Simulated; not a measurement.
Chalcopyrite AgInSe2, treated with PBE0 (PAW).

Settings: plane-wave cutoff 460 eV, 6×6×6 k mesh, Fermi–Dirac smearing 0.01 eV, no spin polarisation, scalar-relativistic PAW data made under PBE.

Cell (relaxed with PBEsol):

Space group I-42d (No. 122); a = b = 6.0617 Å, c = 11.8814 Å, α = β = γ = 90.00°

```json
[
 {"atom": "In", "site": "4b", "symmetry": "-4..", "x": "0.0000", "y": "0.0000", "z": "0.5000"},
 {"atom": "Ag", "site": "4a", "symmetry": "-4..", "x": "0.0000", "y": "0.0000", "z": "0.0000"},
 {"atom": "Se", "site": "8d", "symmetry": ".2.", "x": "0.2500", "y": "0.2503", "z": "0.3750"}
]
```
(The calculation used a cell of 8 atoms; values per cell refer to that cell.)

### Question
What does this level give for the band gap?

### Answer

band gap: 1.43 eV

Measured, for comparison: band gap 1.24 eV (temperature not stated, not corrected to a static lattice, direct or pseudo-direct at Γ; as tabulated in Ghosh et al. (2024), arXiv:2401.16805).

Note: cell and atoms aren't relaxed at this level (largest force component 0.41 eV/Å, pressure 1.4 GPa).

Spin–orbit coupling is not included.

Static lattice: no zero-point or thermal effects.

Computing time: around 50 core-minutes (rough).

The program is an electronic-structure code.
